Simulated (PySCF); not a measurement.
# CH₃Cl: fields and orbitals, part 3 of 3

For CH₃Cl, the scripts below analyse its density (charges, bond critical points, surface potential), localise its valence orbitals and see where an electron leaves and enters.

PySCF 2.14.0; Gaussian basis, gas phase. The steps go on from the part before.

### 6 Removing and adding an electron (PBE0/def2-svpd)

File input.py:

```python
import numpy as np
from pyscf import gto, scf, dft
from pyscf.scf import atom_ks, atom_hf
from scipy.linalg import block_diag

def solve(mol, dm0=None, hcore=None):
    mf = (dft.UKS if mol.spin else dft.RKS)(mol, xc='pbe0')
    mf.grids.level = 3
    mf = mf.density_fit(auxbasis='def2-universal-jkfit')
    mf.conv_tol, mf.max_cycle = 1e-8, 80
    if hcore is not None:
        mf.get_hcore = lambda *args: hcore
    mf.kernel(dm0)
    if not mf.converged:
        mf = mf.newton().run(mf.mo_coeff, mf.mo_occ, max_cycle=30)
    assert mf.converged, 'SCF not converged'
    return mf

mol = gto.M(atom='''
C     -1.12281     0.00000     0.00000
Cl     0.65444     0.00000     0.00000
H     -1.46285     0.69042    -0.76544
H     -1.46286    -1.00809    -0.21520
H     -1.46285     0.31769     0.98063
''', basis='def2-svpd', charge=0, spin=0, verbose=4)
mf = solve(mol)
out = dict(e0=mf.e_tot, dm0=mf.make_rdm1(), c=mf.mo_coeff, occ=mf.mo_occ, eps=mf.mo_energy)
for name, dq, spin in [('cation', 1, 1), ('anion', -1, 1)]:
    ion = mol.copy().set(charge=mol.charge + dq, spin=spin).build()
    mi = solve(ion)
    if spin and dq > 0 and mol.nao < 130:
        c, _, stable, _ = mi.stability(return_status=True)
        if not stable:
            mi = solve(ion, mi.make_rdm1(c, mi.mo_occ))
    print(name, 'vertical energy change / eV', (mi.e_tot - mf.e_tot) * 27.211386)
    out.update({'e_' + name: mi.e_tot, 'dm_' + name: mi.make_rdm1(), 's2_' + name: mi.spin_square()[0], 'eps_' + name: mi.mo_energy, 'occ_' + name: mi.mo_occ})
# spherically averaged free atoms, for the promolecule
atm = atom_ks.get_atm_nrks(mol, xc='pbe0')
pro = block_diag(*[(atm[a[0]][2] * atm[a[0]][3]) @ atm[a[0]][2].T for a in mol._atom])
np.savez('result.npz', pro=pro, **out)
```

Run with:

```sh
$ OMP_NUM_THREADS=1 python input.py
```

The program printed:

```text
[ENV] PYSCF_TMPDIR <dir>
[ENV] PYSCF_MAX_MEMORY 1375
[INPUT] verbose = 4
[INPUT] num. atoms = 5
[INPUT] num. electrons = 26
[INPUT] charge = 0
[INPUT] spin (= nelec alpha-beta = 2S) = 0
[INPUT] symmetry False subgroup None
[INPUT] Mole.unit = angstrom
[INPUT] Symbol           X                Y                Z      unit          X                Y                Z       unit  Magmom
[INPUT]  1 C     -1.122810000000   0.000000000000   0.000000000000 AA   -2.121803389923   0.000000000000   0.000000000000 Bohr   0.0
[INPUT]  2 Cl     0.654440000000   0.000000000000   0.000000000000 AA    1.236712364960   0.000000000000   0.000000000000 Bohr   0.0
[INPUT]  3 H     -1.462850000000   0.690420000000  -0.765440000000 AA   -2.764385861320   1.304704710922  -1.446471964787 Bohr   0.0
[INPUT]  4 H     -1.462860000000  -1.008090000000  -0.215200000000 AA   -2.764404758581  -1.905014008913  -0.406669062006 Bohr   0.0
[INPUT]  5 H     -1.462850000000   0.317690000000   0.980630000000 AA   -2.764385861320   0.600347092513   1.853122129532 Bohr   0.0

nuclear repulsion = 51.4955233543371
number of shells = 31
number of NR pGTOs = 105
number of NR cGTOs = 71
basis = def2-svpd
ecp = {}

******** <class 'pyscf.df.df_jk.DFRKS'> ********
method = DFRKS
initial guess = minao
damping factor = 0
level_shift factor = 0
DIIS = <class 'pyscf.scf.diis.CDIIS'>
diis_start_cycle = 1
diis_space = 8
diis_damp = 0
SCF conv_tol = 1e-08
SCF conv_tol_grad = None
SCF max_cycles = 80
direct_scf = False
XC library pyscf.dft.libxc version 7.0.0
    S. Lehtola, C. Steigemann, M. J.T. Oliveira, and M. A.L. Marques.,  SoftwareX 7, 1–5 (2018)
XC functionals = pbe0
    C. Adamo and V. Barone.,  J. Chem. Phys. 110, 6158 (1999)
    M. Ernzerhof and G. E. Scuseria.,  J. Chem. Phys. 110, 5029 (1999)
radial grids:
    Treutler-Ahlrichs [JCP 102, 346 (1995); DOI:10.1063/1.469408] (M4) radial grids

becke partition: Becke, JCP 88, 2547 (1988); DOI:10.1063/1.454033
pruning grids: <function nwchem_prune at 0xe5bb388ef600>
grids dens level: 3
symmetrized grids: False
atomic radii adjust function: <function treutler_atomic_radii_adjust at 0xe5bb38924540>
small_rho_cutoff = 0
Set gradient conv threshold to 0.0001
Initial guess from minao.
tot grids = 62424
******** <class 'pyscf.df.df.DF'> ********
auxbasis = def2-universal-jkfit
init E= -499.710386430644
[... the frontier-level lines of each cycle are left out ...]
cycle= 1 E= -499.732863968866  delta_E= -0.0225  |g|= 0.147  |ddm|= 2.24
cycle= 2 E= -499.735785603538  delta_E= -0.00292  |g|= 0.123  |ddm|=  0.4
cycle= 3 E= -499.740002308153  delta_E= -0.00422  |g|= 0.0238  |ddm|= 0.188
cycle= 4 E= -499.740122497894  delta_E= -0.00012  |g|= 0.00994  |ddm|= 0.0336
cycle= 5 E= -499.740147469611  delta_E= -2.5e-05  |g|= 0.00123  |ddm|= 0.0135
cycle= 6 E= -499.740147862194  delta_E= -3.93e-07  |g|= 0.000255  |ddm|= 0.00222
cycle= 7 E= -499.740147880712  delta_E= -1.85e-08  |g|= 1.98e-05  |ddm|= 0.000414
cycle= 8 E= -499.740147880824  delta_E= -1.12e-10  |g|= 4.1e-06  |ddm|= 3.11e-05
Extra cycle  E= -499.740147880825  delta_E= -5.68e-13  |g|= 4.86e-06  |ddm|= 1.12e-05
converged SCF energy = -499.740147880825

******** <class 'pyscf.df.df_jk.DFUKS'> ********
method = DFUKS
initial guess = minao
damping factor = 0
level_shift factor = 0
DIIS = <class 'pyscf.scf.diis.CDIIS'>
diis_start_cycle = 1
diis_space = 8
diis_damp = 0
SCF conv_tol = 1e-08
SCF conv_tol_grad = None
SCF max_cycles = 80
direct_scf = False
number electrons alpha = 13  beta = 12
XC library pyscf.dft.libxc version 7.0.0
    S. Lehtola, C. Steigemann, M. J.T. Oliveira, and M. A.L. Marques.,  SoftwareX 7, 1–5 (2018)
XC functionals = pbe0
    C. Adamo and V. Barone.,  J. Chem. Phys. 110, 6158 (1999)
    M. Ernzerhof and G. E. Scuseria.,  J. Chem. Phys. 110, 5029 (1999)
radial grids:
    Treutler-Ahlrichs [JCP 102, 346 (1995); DOI:10.1063/1.469408] (M4) radial grids

becke partition: Becke, JCP 88, 2547 (1988); DOI:10.1063/1.454033
pruning grids: <function nwchem_prune at 0xe5bb388ef600>
grids dens level: 3
symmetrized grids: False
atomic radii adjust function: <function treutler_atomic_radii_adjust at 0xe5bb38924540>
small_rho_cutoff = 0
Set gradient conv threshold to 0.0001
tot grids = 62424
******** <class 'pyscf.df.df.DF'> ********
auxbasis = def2-universal-jkfit
init E= -499.710386430644



cycle= 1 E= -499.298202086973  delta_E= 0.412  |g|= 0.189  |ddm|= 1.65
cycle= 2 E= -499.312745981142  delta_E= -0.0145  |g|= 0.134  |ddm|= 0.599
cycle= 3 E= -499.322732026646  delta_E= -0.00999  |g|= 0.0241  |ddm|= 0.237
cycle= 4 E= -499.322963566902  delta_E= -0.000232  |g|= 0.0173  |ddm|= 0.0548
cycle= 5 E= -499.323164815842  delta_E= -0.000201  |g|= 0.00483  |ddm|= 0.0243
cycle= 6 E= -499.323185935925  delta_E= -2.11e-05  |g|= 0.00143  |ddm|= 0.0096
cycle= 7 E= -499.323187994614  delta_E= -2.06e-06  |g|= 0.000329  |ddm|= 0.00357
cycle= 8 E= -499.323188113719  delta_E= -1.19e-07  |g|= 8.26e-05  |ddm|= 0.00106
cycle= 9 E= -499.323188120437  delta_E= -6.72e-09  |g|= 2.34e-05  |ddm|= 0.000201
...
cycle= 3 E= -499.667911283292  delta_E= -0.132  |g|= 0.0574  |ddm|= 16.9
cycle= 4 E= -499.670346702659  delta_E= -0.00244  |g|= 0.0298  |ddm|= 2.12
cycle= 5 E= -499.671192274786  delta_E= -0.000846  |g|= 0.0136  |ddm|= 2.44
cycle= 6 E= -499.671571793662  delta_E= -0.00038  |g|= 0.00813  |ddm|= 2.41
cycle= 7 E= -499.671894580877  delta_E= -0.000323  |g|= 0.00363  |ddm|= 3.72
cycle= 8 E= -499.672053085727  delta_E= -0.000159  |g|= 0.00204  |ddm|= 3.72
cycle= 9 E= -499.672089312565  delta_E= -3.62e-05  |g|= 0.000478  |ddm|= 2.02
cycle= 10 E= -499.672091623666  delta_E= -2.31e-06  |g|= 0.000112  |ddm|= 0.521
cycle= 11 E= -499.672091711029  delta_E= -8.74e-08  |g|= 2.58e-05  |ddm|= 0.115
cycle= 12 E= -499.672091712704  delta_E= -1.67e-09  |g|= 6.05e-06  |ddm|= 0.0127
Extra cycle  E= -499.672091712752  delta_E= -4.83e-11  |g|= 5.94e-06  |ddm|= 0.000735
converged SCF energy = -499.672091712752  <S^2> = 0.75048313  2S+1 = 2.0004831
anion vertical energy change / eV 1.8519026591117829
Spherically averaged atomic KS for {'Cl', 'C', 'H'}

******** <class 'pyscf.scf.atom_ks.AtomSphAverageRKS'> ********
method = AtomSphAverageRKS
initial guess = vsap
damping factor = 0
level_shift factor = 0
diis_start_cycle = 1
diis_space = 12
SCF conv_tol = 1e-09
SCF conv_tol_grad = None
SCF max_cycles = 50
direct_scf = True
direct_scf_tol = 1e-13
XC library pyscf.dft.libxc version 7.0.0
    S. Lehtola, C. Steigemann, M. J.T. Oliveira, and M. A.L. Marques.,  SoftwareX 7, 1–5 (2018)
XC functionals = pbe0
    C. Adamo and V. Barone.,  J. Chem. Phys. 110, 6158 (1999)
    M. Ernzerhof and G. E. Scuseria.,  J. Chem. Phys. 110, 5029 (1999)
radial grids:
    Treutler-Ahlrichs [JCP 102, 346 (1995); DOI:10.1063/1.469408] (M4) radial grids

becke partition: Becke, JCP 88, 2547 (1988); DOI:10.1063/1.454033
pruning grids: <function nwchem_prune at 0xe5bb388ef600>
grids dens level: 3
symmetrized grids: False
atomic radii adjust function: <function treutler_atomic_radii_adjust at 0xe5bb38924540>
User specified grid scheme (100, 434)
small_rho_cutoff = 0
Set gradient conv threshold to 3.16228e-05
tot grids = 24752
init E= 13.8876886289648
cycle= 1 E= 13.8685878622638  delta_E= -0.0191  |g|=    0  |ddm|= 0.51
cycle= 2 E= 13.8644051825703  delta_E= -0.00418  |g|=    0  |ddm|= 0.257
cycle= 3 E= 13.8630478060073  delta_E= -0.00136  |g|=    0  |ddm|= 0.124
cycle= 4 E= 13.8628154252745  delta_E= -0.000232  |g|=    0  |ddm|= 0.0592
cycle= 5 E= 13.8627403907065  delta_E= -7.5e-05  |g|=    0  |ddm|= 0.0294
cycle= 6 E= 13.8627277245494  delta_E= -1.27e-05  |g|=    0  |ddm|= 0.0138
cycle= 7 E= 13.8627236534097  delta_E= -4.07e-06  |g|=    0  |ddm|= 0.00687
cycle= 8 E= 13.8627229631895  delta_E= -6.9e-07  |g|=    0  |ddm|= 0.00321
cycle= 9 E= 13.862722741586  delta_E= -2.22e-07  |g|=    0  |ddm|= 0.0016
cycle= 10 E= 13.862722703974  delta_E= -3.76e-08  |g|=    0  |ddm|= 0.000749
cycle= 11 E= 13.8627226919013  delta_E= -1.21e-08  |g|=    0  |ddm|= 0.000374
cycle= 12 E= 13.8627226898518  delta_E= -2.05e-09  |g|=    0  |ddm|= 0.000175
cycle= 13 E= 13.8627226890563  delta_E= -7.95e-10  |g|=    0  |ddm|= 5.16e-05
Extra cycle  E= 13.8627226890431  delta_E= -1.32e-11  |g|=    0  |ddm|= 1.4e-05
Atomic HF for atom  C  converged. SCF energy = 13.8627226890431

******** <class 'pyscf.scf.atom_ks.AtomSphAverageRKS'> ********
method = AtomSphAverageRKS
initial guess = vsap
damping factor = 0
level_shift factor = 0
diis_start_cycle = 1
diis_space = 12
SCF conv_tol = 1e-09
SCF conv_tol_grad = None
SCF max_cycles = 50
direct_scf = True
direct_scf_tol = 1e-13
XC library pyscf.dft.libxc version 7.0.0
    S. Lehtola, C. Steigemann, M. J.T. Oliveira, and M. A.L. Marques.,  SoftwareX 7, 1–5 (2018)
XC functionals = pbe0
    C. Adamo and V. Barone.,  J. Chem. Phys. 110, 6158 (1999)
    M. Ernzerhof and G. E. Scuseria.,  J. Chem. Phys. 110, 5029 (1999)
radial grids:
    Treutler-Ahlrichs [JCP 102, 346 (1995); DOI:10.1063/1.469408] (M4) radial grids

becke partition: Becke, JCP 88, 2547 (1988); DOI:10.1063/1.454033
pruning grids: <function nwchem_prune at 0xe5bb388ef600>
grids dens level: 3
symmetrized grids: False
atomic radii adjust function: <function treutler_atomic_radii_adjust at 0xe5bb38924540>
User specified grid scheme (100, 434)
small_rho_cutoff = 0
Set gradient conv threshold to 3.16228e-05
tot grids = 23744
init E= -408.290857812675
cycle= 1 E= -408.29371172592  delta_E= -0.00285  |g|=    0  |ddm|= 0.173
cycle= 2 E= -408.29406082107  delta_E= -0.000349  |g|=    0  |ddm|= 0.102
cycle= 3 E= -408.294272290615  delta_E= -0.000211  |g|=    0  |ddm|= 0.0491
cycle= 4 E= -408.294284610622  delta_E= -1.23e-05  |g|=    0  |ddm|= 0.0186
cycle= 5 E= -408.294292221751  delta_E= -7.61e-06  |g|=    0  |ddm|= 0.00925
cycle= 6 E= -408.294292634413  delta_E= -4.13e-07  |g|=    0  |ddm|= 0.00339
cycle= 7 E= -408.294292888994  delta_E= -2.55e-07  |g|=    0  |ddm|= 0.00169
cycle= 8 E= -408.294292902803  delta_E= -1.38e-08  |g|=    0  |ddm|= 0.00062
cycle= 9 E= -408.29429291132  delta_E= -8.52e-09  |g|=    0  |ddm|= 0.00031
cycle= 10 E= -408.294292911782  delta_E= -4.62e-10  |g|=    0  |ddm|= 0.000113
Extra cycle  E= -408.294292911968  delta_E= -1.85e-10  |g|=    0  |ddm|= 7.19e-05
Atomic HF for atom  Cl  converged. SCF energy = -408.294292911968

******** <class 'pyscf.scf.atom_ks.AtomSphAverageRKS'> ********
method = AtomSphAverageRKS
initial guess = vsap
damping factor = 0
level_shift factor = 0
diis_start_cycle = 1
diis_space = 12
SCF conv_tol = 1e-09
SCF conv_tol_grad = None
SCF max_cycles = 50
direct_scf = True
direct_scf_tol = 1e-13
XC library pyscf.dft.libxc version 7.0.0
    S. Lehtola, C. Steigemann, M. J.T. Oliveira, and M. A.L. Marques.,  SoftwareX 7, 1–5 (2018)
XC functionals = pbe0
    C. Adamo and V. Barone.,  J. Chem. Phys. 110, 6158 (1999)
    M. Ernzerhof and G. E. Scuseria.,  J. Chem. Phys. 110, 5029 (1999)
radial grids:
    Treutler-Ahlrichs [JCP 102, 346 (1995); DOI:10.1063/1.469408] (M4) radial grids

becke partition: Becke, JCP 88, 2547 (1988); DOI:10.1063/1.454033
pruning grids: <function nwchem_prune at 0xe5bb388ef600>
grids dens level: 3
symmetrized grids: False
atomic radii adjust function: <function treutler_atomic_radii_adjust at 0xe5bb38924540>
User specified grid scheme (100, 434)
small_rho_cutoff = 0
Set gradient conv threshold to 3.16228e-05
tot grids = 26240
init E= 51.0688005281379
cycle= 1 E= 51.0614105195788  delta_E= -0.00739  |g|=    0  |ddm|= 0.207
cycle= 2 E= 51.0613960844208  delta_E= -1.44e-05  |g|=    0  |ddm|= 0.00912
cycle= 3 E= 51.0613960289986  delta_E= -5.54e-08  |g|=    0  |ddm|= 0.000565
cycle= 4 E= 51.0613960287906  delta_E= -2.08e-10  |g|=    0  |ddm|= 3.46e-05
Extra cycle  E= 51.0613960287898  delta_E= -7.89e-13  |g|=    0  |ddm|= 2.12e-06
Atomic HF for atom  H  converged. SCF energy = 51.0613960287898
```

Run time: 36 s. Hardware: 1 thread of Arm Neoverse V1, shared host; peak memory 0.37 GiB.

### 7 Results

What follows sums up all 3 parts.

| quantity | value |
| --- | --- |
| dipole moment (wB97X/def2-svpd) | 2.02 D |
| HOMO, LUMO (wB97X/def2-svpd) | -11.01, 2.48 eV |
| localised occupied orbitals above −45 eV (B3LYP/def2-svpd) | 7 |

**Reading.** At wB97X/def2-svpd: The highest Hirshfeld charge is on H3, H4 and H5 (+0.06 e), the lowest on Cl2 (−0.10 e). Measured dipole moment of CH3Cl: 1.87 D (NIST CCCBDB Release 22 (SRD 101), experimental dipoles). This calculation gives 2.02 D (+0.15 D). The geometry is from GFN2-xTB, and vibration is left out. The geometry was not optimised at these levels.
